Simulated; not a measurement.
# BS (doublet): the correlation ladder at distance B1–S2 = 1.980 Å, 6-31G, part 2 of 2

Gaussian basis; 6-31G, core rule «outside noble gas», up to 6 orbitals frozen.

### 11 CCSDTQ on UHF

Input file in.yaml:

```yaml
crystal:
  periodic: [false, false, false]
  atoms:
    - {symbol: B, position_ang: [0.000000, 0.000000, 0.000000]}
    - {symbol: S, position_ang: [0.000000, 0.000000, 1.980000]}
basis:
  gaussian: {orbitals: 6-31G}
magnetization: {spin_polarized: true, initial_magnetization: 1}
correlation: {method: ccsdtq, electrons: outside_noble_gas}
```

Run with:

```sh
$ dft run in.yaml --threads 1 --pin off --events-out ev --progress --plain --max-ram 2393MiB
```

The program printed, cut to the lines that bear on the results:

```text
Functional definition: HF
  name "HF"
  cite "Fock, Z. Phys. 61, 126 (1930) doi:10.1007/BF01340294"
  parent pbe
[...]
448 factors; integrals over basis functions are off by at most 7.4e-8 eV
[...]
mean field -11484.81459658 eV, -422.0591517374 hartree, gradient 5.3e-6 eV, S^2 0.798589; 23 other end points of the search recorded, 0 dependent functions left out
determinant -11484.81459658 eV, -422.0591517374 hartree, with singles and doubles -11488.09371727 eV, -422.1796572000 hartree
determinant -11484.77320887 eV, -422.0576307672 hartree, with singles and doubles -11487.54626182 eV, -422.1595385833 hartree
determinant -11484.70596290 eV, -422.0551595233 hartree, with singles and doubles -11487.97368805 eV, -422.1752462077 hartree
determinant -11484.52471515 eV, -422.0484987912 hartree, with singles and doubles -11487.27956864 eV, -422.1497377897 hartree
[...]
determinant -11481.62981027 eV, -421.9421129992 hartree, with singles and doubles -11484.08964414 eV, -422.0325102267 hartree
determinant -11484.81459658 eV, -422.0591517374 hartree, with singles and doubles -11488.09579122 eV, -422.1797334164 hartree
determinant -11484.77320887 eV, -422.0576307672 hartree, with singles and doubles -11488.00591733 eV, -422.1764306118 hartree
determinant -11484.70596290 eV, -422.0551595233 hartree, with singles and doubles -11488.08173672 eV, -422.1792169231 hartree
6 core orbitals not correlated: weight in the atoms' cores, before any rotation towards them, 1.000 or more for the frozen orbitals, at most 0.000 for the correlated occupied ones
reference -11484.81459658 eV, -422.0591517374 hartree; 5, 4 occupied and 11, 12 virtual orbitals, 448 factors
second order -2.76117612 eV of doubles, -0.00000000 eV of singles
cycle   1  -2.78754541 eV  change   -2.6e-2 eV  update   1.8e-1
[...]
cycle  27  -3.60148406 eV  change    4.0e-7 eV  update   5.4e-7
Total energy: -11488.41608064 eV, -422.1915038355 hartree
```

Run time: 30 s. Hardware: 1 thread of Arm Neoverse V2, shared host; peak memory 0.29 GiB.

From the report: ⟨S²⟩ of the determinant 0.799 (pure doublet: 0.75); correlation -3.6015 eV; T1 0.055; largest double amplitude 0.12.

### 12 CASSCF and MRCISD+Q, 3 electrons in 3 orbitals

Input file in.yaml:

```yaml
crystal:
  periodic: [false, false, false]
  atoms:
    - {symbol: B, position_ang: [0.000000, 0.000000, 0.000000]}
    - {symbol: S, position_ang: [0.000000, 0.000000, 1.980000]}
basis:
  gaussian: {orbitals: 6-31G}
magnetization: {spin_polarized: false, initial_magnetization: 1}
correlation: {method: fic_mrcisd_q, electrons: outside_noble_gas, active_space: {window: {electrons: 3, orbitals: 3}}}
```

The command is unchanged.

The program printed, cut to the lines that bear on the results:

```text
Functional definition: HF
  name "HF"
  cite "Fock, Z. Phys. 61, 126 (1930) doi:10.1007/BF01340294"
  parent pbe
[...]
266 factors; integrals over basis functions are off by at most 1.6e-4 eV
[...]
mean field -11484.66980822 eV, -422.0538308635 hartree, gradient 2.3e-6 eV, S^2 0.750000; 7 other end points of the search recorded, 0 dependent functions left out
reference -11484.66980822 eV, -422.0538308635 hartree; 11, 10 occupied and 11, 12 virtual orbitals, 266 factors
state -11485.20023056 eV, -422.0733235249 hartree
contracted CI cycle   1: correlation 0.00000000 eV, 0.0000000000 hartree, residual 9.80e0 eV
contracted CI cycle   2: correlation -2.27881484 eV, -0.0837449006 hartree, residual 2.93e0 eV
contracted CI cycle   3: correlation -2.61377800 eV, -0.0960545697 hartree, residual 1.38e0 eV
[...]
contracted CI cycle   4: correlation -2.15115242 eV, -0.0790533933 hartree, residual 4.77e-1 eV
contracted CI cycle   5: correlation -2.15935874 eV, -0.0793549699 hartree, residual 2.22e-1 eV
contracted CI cycle   6: correlation -2.16110488 eV, -0.0794191397 hartree, residual 8.71e-2 eV
contracted CI cycle   7: correlation -2.16137366 eV, -0.0794290168 hartree, residual 3.28e-2 eV
contracted CI cycle   8: correlation -2.16141118 eV, -0.0794303959 hartree, residual 1.27e-2 eV
contracted CI cycle   9: correlation -2.16141604 eV, -0.0794305742 hartree, residual 4.87e-3 eV
contracted CI cycle  10: correlation -2.16141677 eV, -0.0794306012 hartree, residual 1.68e-3 eV
contracted CI cycle  11: correlation -2.16141685 eV, -0.0794306043 hartree, residual 5.89e-4 eV
state -11485.03537101 eV, -422.0672650481 hartree; corrected -11487.36340330 eV, -422.1528186567 hartree
state -11485.20023056 eV, -422.0733235249 hartree; corrected -11488.24663024 eV, -422.1852766479 hartree
Total energy: -11488.24663024 eV, -422.1852766479 hartree
```

Run time: 0.81 s. Hardware: 1 thread of Arm Neoverse V2, shared host.

From the report: 9 determinants; active occupations 1.94, 1.00, 0.06.

### 13 CASSCF and NEVPT2, 3 electrons in 3 orbitals

Input file in.yaml:

```yaml
crystal:
  periodic: [false, false, false]
  atoms:
    - {symbol: B, position_ang: [0.000000, 0.000000, 0.000000]}
    - {symbol: S, position_ang: [0.000000, 0.000000, 1.980000]}
basis:
  gaussian: {orbitals: 6-31G}
magnetization: {spin_polarized: false, initial_magnetization: 1}
correlation: {method: sc_nevpt2, electrons: outside_noble_gas, active_space: {window: {electrons: 3, orbitals: 3}}}
```

Launched as before.

The program printed, cut to the lines that bear on the results:

```text
Functional definition: HF
  name "HF"
  cite "Fock, Z. Phys. 61, 126 (1930) doi:10.1007/BF01340294"
  parent pbe
[...]
266 factors; integrals over basis functions are off by at most 1.6e-4 eV
[...]
mean field -11484.66980822 eV, -422.0538308635 hartree, gradient 2.3e-6 eV, S^2 0.750000; 7 other end points of the search recorded, 0 dependent functions left out
reference -11484.66980822 eV, -422.0538308635 hartree; 11, 10 occupied and 11, 12 virtual orbitals, 266 factors
state -11485.20023056 eV, -422.0733235249 hartree
state -11485.20023056 eV, -422.0733235249 hartree; corrected -11487.53551266 eV, -422.1591435591 hartree
state -11485.03537101 eV, -422.0672650481 hartree
state -11485.03537101 eV, -422.0672650481 hartree; corrected -11486.70907444 eV, -422.1287725147 hartree
state -11485.20023056 eV, -422.0733235249 hartree; corrected -11487.53551266 eV, -422.1591435591 hartree
Total energy: -11487.53551266 eV, -422.1591435591 hartree
```

It took 0.69 s on 1 thread of Arm Neoverse V2, shared host.

From the report: 9 determinants; active occupations 1.94, 1.00, 0.06.

### 14 CASSCF and MRCISD+Q, 9 electrons in 8 orbitals

Input file in.yaml:

```yaml
crystal:
  periodic: [false, false, false]
  atoms:
    - {symbol: B, position_ang: [0.000000, 0.000000, 0.000000]}
    - {symbol: S, position_ang: [0.000000, 0.000000, 1.980000]}
basis:
  gaussian: {orbitals: 6-31G}
magnetization: {spin_polarized: false, initial_magnetization: 1}
correlation: {method: fic_mrcisd_q, electrons: outside_noble_gas, active_space: {window: {electrons: 9, orbitals: 8}, shells: [{species: B, l: s, shell: 2}, {species: B, l: p, shell: 2}, {species: S, l: s, shell: 3}, {species: S, l: p, shell: 3}]}}
```

Launched as before.

The program printed, cut to the lines that bear on the results:

```text
Functional definition: HF
  name "HF"
  cite "Fock, Z. Phys. 61, 126 (1930) doi:10.1007/BF01340294"
  parent pbe
[...]
448 factors; integrals over basis functions are off by at most 7.4e-8 eV
[...]
mean field -11484.66995453 eV, -422.0538362399 hartree, gradient 2.3e-6 eV, S^2 0.750000; 7 other end points of the search recorded, 0 dependent functions left out
reference -11484.66995453 eV, -422.0538362399 hartree; 11, 10 occupied and 11, 12 virtual orbitals, 448 factors
state -11487.42899013 eV, -422.1552289283 hartree
contracted CI cycle   1: correlation 0.00000000 eV, 0.0000000000 hartree, residual 6.51e0 eV
contracted CI cycle   2: correlation -0.91119925 eV, -0.0334859550 hartree, residual 1.31e0 eV
contracted CI cycle   3: correlation -0.94775302 eV, -0.0348292809 hartree, residual 3.01e-1 eV
contracted CI cycle   4: correlation -0.94960085 eV, -0.0348971875 hartree, residual 7.58e-2 eV
contracted CI cycle   5: correlation -0.94970380 eV, -0.0349009709 hartree, residual 1.79e-2 eV
contracted CI cycle   6: correlation -0.94971009 eV, -0.0349012022 hartree, residual 3.92e-3 eV
contracted CI cycle   7: correlation -0.94971038 eV, -0.0349012128 hartree, residual 7.40e-4 eV
state -11487.42899013 eV, -422.1552289283 hartree; corrected -11488.40063374 eV, -422.1909361723 hartree
Total energy: -11488.40063374 eV, -422.1909361723 hartree
Checks for a lower state left out: starts, orbital_swaps
```

Wall time 2.2 s (1 thread of Arm Neoverse V2, shared host).

From the report: 1,000 determinants; active occupations 2.00, 1.92, 1.91, 1.91, 1.01, 0.10, 0.10, 0.05.

### 15 CASSCF and NEVPT2, 9 electrons in 8 orbitals

Input file in.yaml:

```yaml
crystal:
  periodic: [false, false, false]
  atoms:
    - {symbol: B, position_ang: [0.000000, 0.000000, 0.000000]}
    - {symbol: S, position_ang: [0.000000, 0.000000, 1.980000]}
basis:
  gaussian: {orbitals: 6-31G}
magnetization: {spin_polarized: false, initial_magnetization: 1}
correlation: {method: sc_nevpt2, electrons: outside_noble_gas, active_space: {window: {electrons: 9, orbitals: 8}, shells: [{species: B, l: s, shell: 2}, {species: B, l: p, shell: 2}, {species: S, l: s, shell: 3}, {species: S, l: p, shell: 3}]}}
```

The command is unchanged.

The program printed:

```text
Functional definition: HF
  name "HF"
  cite "Fock, Z. Phys. 61, 126 (1930) doi:10.1007/BF01340294"
  parent pbe
  exchange = exact_x
  correlation = 0
448 factors; integrals over basis functions are off by at most 7.4e-8 eV
mean field evaluation 1: about -11481.9966 eV, gradient 1.9e1 eV
mean field evaluation 2: about -11482.0200 eV, gradient 1.9e1 eV
mean field evaluation 4: about -11484.4683 eV, gradient 1.9e0 eV
mean field evaluation 8: about -11484.6688 eV, gradient 2.1e-1 eV
mean field evaluation 16: about -11481.6764 eV, gradient 2.4e1 eV
mean field evaluation 32: about -11478.5130 eV, gradient 3.2e-3 eV
mean field -11484.66995453 eV, -422.0538362399 hartree, gradient 2.3e-6 eV, S^2 0.750000; 7 other end points of the search recorded, 0 dependent functions left out
reference -11484.66995453 eV, -422.0538362399 hartree; 11, 10 occupied and 11, 12 virtual orbitals, 448 factors
state -11487.42899013 eV, -422.1552289283 hartree
state -11487.42899013 eV, -422.1552289283 hartree; corrected -11488.12445535 eV, -422.1807868038 hartree
Total energy: -11488.12445535 eV, -422.1807868038 hartree
Checks for a lower state left out: starts, orbital_swaps
```

Wall time 1.6 s (1 thread of Arm Neoverse V2, shared host).

From the report: 1,000 determinants; active occupations 2.00, 1.92, 1.91, 1.91, 1.01, 0.10, 0.10, 0.05.

### 16 Full CI

Input file in.yaml:

```yaml
crystal:
  periodic: [false, false, false]
  atoms:
    - {symbol: B, position_ang: [0.000000, 0.000000, 0.000000]}
    - {symbol: S, position_ang: [0.000000, 0.000000, 1.980000]}
basis:
  gaussian: {orbitals: 6-31G}
magnetization: {spin_polarized: false, initial_magnetization: 1}
correlation: {method: fci, electrons: outside_noble_gas}
```

Launched as before.

The program printed, cut to the lines that bear on the results:

```text
Functional definition: HF
  name "HF"
  cite "Fock, Z. Phys. 61, 126 (1930) doi:10.1007/BF01340294"
  parent pbe
[...]
448 factors; integrals over basis functions are off by at most 7.4e-8 eV
[...]
mean field -11484.66995453 eV, -422.0538362399 hartree, gradient 2.3e-6 eV, S^2 0.750000; 7 other end points of the search recorded, 0 dependent functions left out
[...]
determinant -11484.66995453 eV, -422.0538362399 hartree, with singles and doubles -11488.08060289 eV, -422.1791752556 hartree
determinant -11484.50135536 eV, -422.0476403350 hartree, with singles and doubles -11487.27932434 eV, -422.1497288119 hartree
6 core orbitals not correlated: weight in the atoms' cores, before any rotation towards them, 1.000 or more for the frozen orbitals, at most 0.000 for the correlated occupied ones
reference -11484.66995453 eV, -422.0538362399 hartree; 5, 4 occupied and 11, 12 virtual orbitals, 448 factors
state -11488.40763000 eV, -422.1911932800 hartree
Total energy: -11488.40763000 eV, -422.1911932800 hartree
```

Wall time 23 s (1 thread of Arm Neoverse V2, shared host); peak memory 0.27 GiB.

From the report: 1,989,600 determinants, symmetry A1.

### 17 How many determinants matter

Natural occupations of the FCI state about the gap (report; correlated orbitals 1 to 10): 1.986, 1.914, 1.902, 1.902, 1.007, 0.103, 0.103, 0.046, 0.009, 0.008. The count of effectively unpaired electrons, Σ n²(2 − n)², is 1.18; a single determinant of this spin has 1.

### 18 All levels against the top one

The yardstick is full CI for this spin, exact in this basis with these frozen cores. Rows without a time come out of other runs: HF, MP2 and CCSD of CCSD(T), CCSDT of CCSDT(Q), CASSCF and MRCISD of the multireference runs.

Differences are taken before rounding.

```
          method  energy from the lowest RHF (kcal/mol)  from FCI (kcal/mol)    time
             RHF                                   0.00               +86.20        
             UHF                                  -3.34               +82.86        
            RMP2                                 -67.23               +18.97        
            UMP2                                 -67.01               +19.19        
            CISD                                 -74.82               +11.38  0.51 s
           RCCSD                                 -78.70                +7.49        
           UCCSD                                 -79.00                +7.19        
        RCCSD(T)                                 -84.77                +1.43  0.81 s
        UCCSD(T)                                 -84.67                +1.53     2 s
         BCCD(T)                                 -84.79                +1.41  0.93 s
          RCCSDT                                 -86.33                -0.13        
          UCCSDT                                 -86.29                -0.10        
          CISDTQ                                 -85.42                +0.78   3.1 s
       RCCSDT(Q)                                 -85.62                +0.58   3.5 s
       UCCSDT(Q)                                 -86.72                -0.53   4.9 s
         RCCSDTQ                                 -86.41                -0.22    28 s
         UCCSDTQ                                 -86.39                -0.19    30 s
     CASSCF pair                                 -12.23               +73.96        
     NEVPT2 pair                                 -66.08               +20.11  0.69 s
     MRCISD pair                                 -74.42               +11.78        
   MRCISD+Q pair                                 -82.48                +3.71  0.81 s
  CASSCF valence                                 -63.63               +22.57        
  NEVPT2 valence                                 -79.67                +6.53   1.6 s
  MRCISD valence                                 -85.53                +0.67        
MRCISD+Q valence                                 -86.03                +0.16   2.2 s
             FCI                                 -86.20                    0    23 s
```

Among the levels timed on like hardware and quicker than the yardstick, those that no quicker one beats, quickest first: CISD (0.51 s, +11.38 kcal/mol); RCCSD(T) (0.81 s, +1.43 kcal/mol); BCCD(T) (0.93 s, +1.41 kcal/mol); MRCISD+Q valence (2.2 s, +0.16 kcal/mol).

### 19 Summary of results

What follows sums up all 2 parts.

```
                         quantity                                                                                             value
         FCI below the RHF energy                                                                                        -3.7378 eV
                    RMP2 from FCI                                                                                   +18.97 kcal/mol
                    UMP2 from FCI                                                                                   +19.19 kcal/mol
                   RCCSD from FCI                                                                                    +7.49 kcal/mol
                RCCSD(T) from FCI                                                                                    +1.43 kcal/mol
                UCCSD(T) from FCI                                                                                    +1.53 kcal/mol
               RCCSDT(Q) from FCI                                                                                    +0.58 kcal/mol
               UCCSDT(Q) from FCI                                                                                    -0.53 kcal/mol
             NEVPT2 pair from FCI                                                                                   +20.11 kcal/mol
           MRCISD+Q pair from FCI                                                                                    +3.71 kcal/mol
          NEVPT2 valence from FCI                                                                                    +6.53 kcal/mol
levels within 1 kcal/mol (43 meV)  RCCSDT, UCCSDT, CISDTQ, RCCSDT(Q), UCCSDT(Q), RCCSDTQ, UCCSDTQ, MRCISD valence, MRCISD+Q valence
                    T1 diagnostic                                                                                             0.068
   effectively unpaired electrons                                                                                              1.18
```

**Reading.** RCCSD(T) lands +1.43 kcal/mol from the yardstick (1.7 % of the correlation energy). RCCSDT, UCCSDT, UCCSDT(Q), RCCSDTQ, UCCSDTQ fall below full CI: unrestricted runs freeze a spin-polarised core, another one than full CI's, and coupled cluster isn't variational. The occupations are near whole numbers, but T1 = 0.068 shows that the orbitals relax strongly. Of the multireference levels listed MRCISD+Q valence comes nearest in total energy (+0.16 kcal/mol), which doesn't show that its space is the better one. These misses are within one basis, not against nature; the frozen cores of restricted and unrestricted runs differ, which can shift their rows.

For cost: MRCISD+Q valence gets within 0.16 kcal/mol in 2.2 s, where FCI took 23 s; the quickest level in the cost chart, CISD, takes 0.51 s and misses by 11.38 kcal/mol.
